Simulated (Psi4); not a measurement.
**C4H6 (methylenecyclopropane): BHLYP/def2-SVP**

What is the energy change on altering one bond length of C4H6 (methylenecyclopropane) at BHLYP/def2-SVP? 

Program for the calculation: Psi4 1.11.

**Measured values to compare with.**

NIST CCCBDB quotes, for the gas: dipole moment 0.4 D.

How close the calculation comes is told below.

## Step 1: The system as given

C4H6 has 10 atoms, charge 0, and is taken as a singlet. SMILES: `C=C1CC1`. The shape is that of a PBE0-D4/def2-TZVP optimisation.

Bond lengths: C1–C2 1.314 Å, C2–C3 1.458 Å, C2–C4 1.458 Å, C3–C4 1.528 Å, C1–H5 1.085 Å, C1–H6 1.085 Å, C3–H7 1.085 Å, C3–H8 1.085 Å, C4–H9 1.085 Å, C4–H10 1.085 Å. Some angles: C1–C2–C3 148.4°, C1–C2–C4 148.4°, C3–C2–C4 63.2°, C2–C3–C4 58.4°, C2–C4–C3 58.4°, C2–C1–H5 121.2°, C2–C1–H6 121.2°, C2–C3–H7 118.7°, C2–C3–H8 118.7°, C4–C3–H7 117.7°.

## Step 2: Energy and forces at BHLYP/def2-SVP

Input file input.dat:

```
memory 2200 MB

molecule {
  0 1
  C
  C 1 1.314463
  C 2 1.458028 1 148.38186
  C 2 1.457992 1 148.42113 3 -179.97703
  H 1 1.084787 2 121.23259 4 -179.99495
  H 1 1.084785 5 117.52188 2 -179.99236
  H 3 1.085266 2 118.69947 1 -73.37819
  H 3 1.085277 7 114.39593 2 -148.15507
  H 4 1.085275 2 118.69993 1 -73.4053
  H 4 1.085274 9 114.39247 2 -148.15121
  symmetry c1
}

set {
  basis def2-SVP
  puream true
  e_convergence 1e-09
  d_convergence 1e-08
  scf_type pk
  dft_radial_points 99
  dft_spherical_points 590
}

e, wfn = gradient('bhhlyp', return_wfn=True)
oeprop(wfn, 'LOWDIN_CHARGES', 'DIPOLE', 'MULLIKEN_CHARGES')
print_variables()
```

On the command line:

```console
$ psi4 -n 1 input.dat output.dat
```

output.dat:

```text
[...]
  Running in c1 symmetry.
[...]
  Nuclear repulsion =  109.841319143534506
[...]
  Multiplicity = 1
[...]
  Nalpha       = 15
  Nbeta        = 15
[...]
    Number of basis functions: 86
[...]
   @RKS iter   1:  -155.55274676791024   -2.06778e-01   6.60645e-03 ADIIS/DIIS
[...]
   @RKS iter  10:  -155.74539767494463   -2.39879e-11   9.87934e-09 DIIS
[...]
  @RKS Final Energy:  -155.74539767494463
   => Energetics <=
    Nuclear Repulsion Energy =            109.8413191435345055
    One-Electron Energy =                -425.1686180771900467
    Two-Electron Energy =                 171.9699619622870159
    DFT Exchange-Correlation Energy =     -12.3880607035761034
    Empirical Dispersion Energy =           0.0000000000000000
    VV10 Nonlocal Energy =                  0.0000000000000000
    Total Energy =                       -155.7453976749446269
[...]
  -Total Gradient:
     Atom            X                  Y                   Z
    ------   -----------------  -----------------  -----------------
       1        0.000006719500    -0.000011300217    -0.000199990791
       2        0.000006435733     0.000039139554     0.000732600487
       3       -0.000010775087    -0.002908010376     0.000220798647
       4       -0.000002467235     0.002880999455     0.000223893949
       5        0.000002434233     0.000724281298     0.000486365857
       6       -0.000010181102    -0.000729946645     0.000480284635
       7        0.001324320203     0.001038468660    -0.000484535605
       8       -0.001318572383     0.001030843537    -0.000488104766
       9       -0.001320746746    -0.001034678997    -0.000483565042
      10        0.001322832920    -0.001029796345    -0.000487655607
[...]
 Multipole Moments:
 ------------------------------------------------------------------------------------
     Multipole            Electronic (a.u.)      Nuclear  (a.u.)        Total (a.u.)
 ------------------------------------------------------------------------------------
 L = 1.  Multiply by 2.5417464519 to convert [e a0] to [Debye]
 Dipole X            :          0.0002451           -0.0003255           -0.0000804
 Dipole Y            :          0.0007164           -0.0007444           -0.0000280
 Dipole Z            :         -0.4067118            0.5534917            0.1467799
 Magnitude           :                                                    0.1467799
[...]
  Mulliken Charges: (a.u.)
   Center  Symbol    Alpha    Beta     Spin     Total
       1     C     3.02699  3.02699  0.00000 -0.05398
       2     C     3.04970  3.04970  0.00000 -0.09940
       3     C     3.02778  3.02778  0.00000 -0.05556
       4     C     3.02776  3.02776  0.00000 -0.05552
       5     H     0.48680  0.48680  0.00000  0.02640
       6     H     0.48679  0.48679  0.00000  0.02641
       7     H     0.47355  0.47355  0.00000  0.05291
       8     H     0.47355  0.47355  0.00000  0.05291
       9     H     0.47354  0.47354  0.00000  0.05292
      10     H     0.47354  0.47354  0.00000  0.05291
[...]
```

Wall time 27 s (1 thread of Intel Xeon at 2.60GHz (Ice Lake), shared host); peak memory 0.94 GiB.

## Step 3: The distorted shape

Input file job.in:

```
memory 2200 MB

molecule {
  0 1
  C     -1.115291     1.009748    -0.971912
  C     -0.135941     0.421338    -0.321942
  C      0.690989    -0.764092    -0.130142
  C      0.887309     0.494138     0.714108
  H     -1.653261     0.497578    -1.762502
  H     -1.415731     2.025438    -0.737672
  H      0.122140    -1.892780     0.496620
  H      1.447779    -0.997292    -0.872242
  H      1.773849     1.092418     0.529908
  H      0.579499     0.457438     1.754168
  symmetry c1
}

set basis def2-SVP
set puream true
set e_convergence 1e-09
set d_convergence 1e-08
set scf_type pk
set dft_radial_points 99
set dft_spherical_points 590

e, wfn = gradient('bhhlyp', return_wfn=True)
oeprop(wfn, 'QUADRUPOLE', 'DIPOLE', 'WIBERG_LOWDIN_INDICES', title='BHHLYP')
```

On the command line:

```console
$ psi4 -n 1 job.in job.out
```

job.out (excerpt; [...] marks lines left out):

```text
[...]
  Running in c1 symmetry.
[...]
  Nuclear repulsion =  108.714692115461602
[...]
  Multiplicity = 1
[...]
  Nalpha       = 15
  Nbeta        = 15
[...]
    Number of basis functions: 86
[...]
   @RKS iter   1:  -155.49535650700625   -2.75832e-01   6.76610e-03 DIIS/ADIIS
[...]
   @RKS iter  11:  -155.70599974494874   -4.66116e-12   9.14702e-09 DIIS
[...]
    Orbital Energies [Eh]
    ---------------------
    Doubly Occupied:
       1A    -10.625487     2A    -10.606267     3A    -10.602018
       4A    -10.590997     5A     -0.978330     6A     -0.817478
       7A     -0.682911     8A     -0.605057     9A     -0.546602
      10A     -0.529662    11A     -0.502983    12A     -0.411338
      13A     -0.370373    14A     -0.350635    15A     -0.307622
[...]
  @RKS Final Energy:  -155.70599974494874
   => Energetics <=
    Nuclear Repulsion Energy =            108.7146921154616024
    One-Electron Energy =                -422.9083629467090191
    Two-Electron Energy =                 170.8273217387480827
    DFT Exchange-Correlation Energy =     -12.3396506524494338
    Empirical Dispersion Energy =           0.0000000000000000
    VV10 Nonlocal Energy =                  0.0000000000000000
    Total Energy =                       -155.7059997449487412
[...]
  -Total Gradient:
     Atom            X                  Y                   Z
    ------   -----------------  -----------------  -----------------
       1        0.000394660912    -0.000402895782     0.000695912203
       2        0.001054715989     0.005644218025    -0.000814249376
       3        0.037748945989     0.061533434045    -0.041988204767
       4        0.001119816433     0.005711784973     0.000184028787
       5        0.000688275819     0.000634598418     0.000215006080
       6       -0.000124654055    -0.000942685543     0.000101934927
       7       -0.039432401272    -0.076269198948     0.043726457699
       8        0.000408647545     0.005592838282    -0.000458751374
       9       -0.002250912610    -0.000731313309    -0.000082271776
      10        0.000392939329    -0.000770834084    -0.001579801711
[...]
 Multipole Moments:
[...]
```

It took 30 s on 1 thread of Intel Xeon at 2.60GHz (Ice Lake), shared host; peak memory 0.93 GiB.

## Step 4: Results

At BHLYP/def2-SVP:

| quantity | value |
| --- | --- |
| first shape: total energy | -155.74540 Eh |
| first shape: dipole moment | 0.37 D |
| first shape: HOMO energy | -8.37 eV |
| first shape: LUMO energy | 1.49 eV |
| first shape: HOMO–LUMO gap | 9.86 eV |
| first shape: largest force on an atom | 0.150 eV/Å |
| distorted shape: total energy | -155.70600 Eh |
| distorted shape: dipole moment | 0.32 D |
| distorted shape: HOMO energy | -8.37 eV |
| distorted shape: LUMO energy | 0.96 eV |
| distorted shape: HOMO–LUMO gap | 9.33 eV |
| distorted shape: largest force on an atom | 4.955 eV/Å |
| energy change with the C3–H7 bond stretched from 1.085 to 1.411 Å | 1.072 eV |

With the C3–H7 bond stretched from 1.085 to 1.411 Å the energy rises by 1.07 eV (25 kcal/mol). The first shape isn't relaxed at this level, so the change isn't measured from a minimum. The measured dipole moment is 0.40 D (NIST CCCBDB); the computed value is 0.03 D (7 %) too low.
